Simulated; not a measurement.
# CH₃NS: basis-set convergence

Aim: see how fast density functionals and correlated methods converge with the basis set for CH₃NS.

The runs use an electronic-structure code, Gaussian basis; one geometry, several basis sets.

Levels to be run: PBE0-D4/def2-SVP; ωB97M-V/def2-SVP; PBE0-D4/def2-QZVPP; ωB97M-V/def2-QZVPP; CCSD(T)/cc-pV(D+d)Z; CCSD(T)/cc-pV(T+d)Z; CCSD(T)/cc-pV(Q+d)Z; the functionals' def2-TZVPP values are taken from earlier runs.

### 1 Structure used throughout

The geometry comes from an earlier relaxation with PBE0-D4 in a triple-zeta def2 set; it is a stationary point.

SMILES `N=CS`, 6 atoms, charge 0, spin multiplicity 1.

Atoms are counted from 1 here; the program's logs count them from 0.

Bond lengths: N1–C2 1.260 Å, N1–H4 1.017 Å, C2–S3 1.754 Å, C2–H5 1.095 Å, S3–H6 1.342 Å. Angles: C2–N1–H4 111.0°, N1–C2–S3 119.8°, N1–C2–H5 125.8°, S3–C2–H5 114.4°, C2–S3–H6 95.7°.

Geometry (Å):

```
N    -1.0285   -0.7014   -0.6144
C    -0.0907   -0.0084   -0.1382
S     0.6661   -0.4840    1.3711
H    -1.3672   -0.3060   -1.4884
H     0.3236    0.9015   -0.5842
H     1.5387    0.5342    1.4081
```

### 2 PBE0-D4 in def2-SVP

in.yaml

```yaml
crystal:
  periodic: [false, false, false]
  atoms:
    - {symbol: N, position_ang: [-1.028467, -0.701427, -0.614409]}
    - {symbol: C, position_ang: [-0.090653, -0.008369, -0.138215]}
    - {symbol: S, position_ang: [0.666056, -0.483987, 1.371141]}
    - {symbol: H, position_ang: [-1.367203, -0.306045, -1.488434]}
    - {symbol: H, position_ang: [0.323579, 0.901480, -0.584241]}
    - {symbol: H, position_ang: [1.538689, 0.534247, 1.408058]}
basis:
  gaussian: {orbitals: def2-SVP}
hamiltonian: {xc: pbe0, dispersion: d4}
output: {orbitals: {seedname: orbitals}}
```

Started as:

```
> dft run in.yaml --threads 4 --pin off --events-out ev --progress --plain --max-ram 10444MiB
```

Further steps of the session: ωB97M-V in def2-SVP; PBE0-D4 in def2-QZVPP; ωB97M-V in def2-QZVPP; CCSD(T) in cc-pV(D+d)Z; CCSD(T) in cc-pV(T+d)Z; CCSD(T) in cc-pV(Q+d)Z.

Q: Predict the results of all the runs planned. Wanted: MP2 correlation recovered, cc-pV(D+d)Z; MP2 correlation recovered, cc-pV(T+d)Z; MP2 correlation recovered, cc-pV(Q+d)Z; CCSD(T) limit from def2 sets; PBE0-D4: double and triple zeta above quadruple; ωB97M-V: double and triple zeta above quadruple.

The runs gave:

| quantity | value |
| --- | --- |
| MP2 correlation recovered, cc-pV(D+d)Z | 70.9 % |
| MP2 correlation recovered, cc-pV(T+d)Z | 88.9 % |
| MP2 correlation recovered, cc-pV(Q+d)Z | 95.4 % |
| CCSD(T) limit from def2 sets (earlier runs) less the limit of this series | -54 meV |
| PBE0-D4: double and triple zeta above quadruple | 7.28, 0.48 eV |
| ωB97M-V: double and triple zeta above quadruple | 7.36, 0.46 eV |

PBE0-D4 gains 6.80 eV from double to triple zeta, then 0.48 eV more. Correlation climbs from 71 % (cc-pV(D+d)Z) to 95 % (cc-pV(Q+d)Z) of the limit; Hartree-Fock is 0.090 eV from its own by then. A limit from the def2 sets, made apart, differs by 54 meV, a least measure of the doubt on such a limit. Total energies overstate the basis error of differences, where much of it tends to cancel. The LUMO of ωB97M-V is positive and keeps falling with the basis (2.33 to 1.41 eV): an unbound level that the basis holds in place.

**Sources of the measured values.**

**Q: What are the rotational constants in the ground state?**
A: Millimeter-wave absorption of the vapour at room temperature and about 10 Pa gives A₀ = 61754.8024 ± 0.0081, B₀ = 6101.80024 ± 0.00014 and C₀ = 5549.82889 ± 0.00013 MHz for the parent isotopologue [1]. The uncertainties are one standard deviation, and the constants refer to the A-reduction; the S-reduction moves B and C by about 0.03 MHz, far more than their errors [1]. Zero-point motion separates these constants from equilibrium ones by up to roughly 1%, so a calculated geometry needs a vibrational correction before a finer comparison.

**Q: How do isotopic substitution and vibrational excitation change them?**
A: Samples of natural abundance gave A₀, B₀ and C₀ as follows: 61632.104, 5952.38931 and 5424.98705 MHz for ³⁴S; 60002.038, 6085.09318 and 5521.38188 MHz for ¹³C; 61319.746, 5919.64877 and 5395.37815 MHz for ¹⁵N [1]. Their uncertainties are below 0.1 MHz in A₀ and below 0.001 MHz in B₀ and C₀ [1].
For the parent species, A, B and C are 61118.626, 6098.12788 and 5552.46610 MHz in v₁₂ = 1, and 61890.776, 6101.04527 and 5544.50067 MHz in v₉ = 1 [1]. These two states were fitted with Coriolis coupling between them [1], so their constants depend on how that coupling is modelled. The ground-state set is therefore the cleaner test of a computed structure.

**Q: What is known of the dipole moment?**
A: The component along the a axis is 3.99 ± 0.02 D, a value quoted from earlier work, which found the b-component to be weak [1].

**Q: Where are the infrared bands?**
A: In solid argon at 3 K the strongest bands lie at 3519.4, 3402.2, 1597.6, 1432.0, 1287.6 and 393.1 cm⁻¹ [2]. By position, the upper two are the antisymmetric and symmetric NH₂ stretches. All six are observed band positions in a host, not harmonic frequencies of the free molecule.

**Q: Which bands from the same experiments belong to another molecule?**
A: UV irradiation of the matrix produces new bands, assigned to four conformers of the thiolimine tautomer, HN=CH–SH [2]. They should not be set beside a calculation on thioformamide. In the labels below, the first letter gives the S–H orientation and the second the N–H orientation (c for s-cis, t for s-trans).
The CN torsion is placed at 940.0 cm⁻¹ for cc and 912.7 cm⁻¹ for tc [2]. The N–H bend is placed at 1162.2 cm⁻¹ for cc, at 1171.8 and 1173.2 cm⁻¹ for ct, and at 1176.9 cm⁻¹ for tt [2]. Four further bands, at 1346.2 (ct), 1349.3 (cc), 1352.7 (tc) and 1358.0 cm⁻¹ (tt), are described as C–H stretches [2], though their position is that of a C–H bend. The conformers were told apart by their response to the irradiation wavelength and with the help of computed spectra [2], so the closely spaced bands are not an independent check on such calculations.

Sources

[1] "Millimeter- and submillimeter-wave spectroscopy of thioformamide and interstellar search toward Sgr B2(N)" (2020, arXiv:2009.07592)
[2] "Characterization of the Simplest Thiolimine: The Higher Energy Tautomer of Thioformamide" (2021, doi:10.1002/chem.202005188)

Run times: 9 of the runs behind this (inputs of 6 atoms) needed 0.6 s to 1.8 min of wall time each (median 3.5 s), on 4 threads of Arm Neoverse N1. Of these: PBE0-D4/def2-SVP single point, 0.6 s; PBE0-D4/def2-TZVPP single point, 1.5 s; wB97M-V/def2-SVP single point, 2.2 s; wB97M-V/def2-TZVPP single point, 5 s; wB97M-V/def2-QZVPP single point, 8.5 s; CCSD(T)/cc-pV(Q+d)Z single point, 1.8 min. The times give a sense of scale, and aren't a controlled comparison. The machines were shared, so the times are rough. The program was a development build.
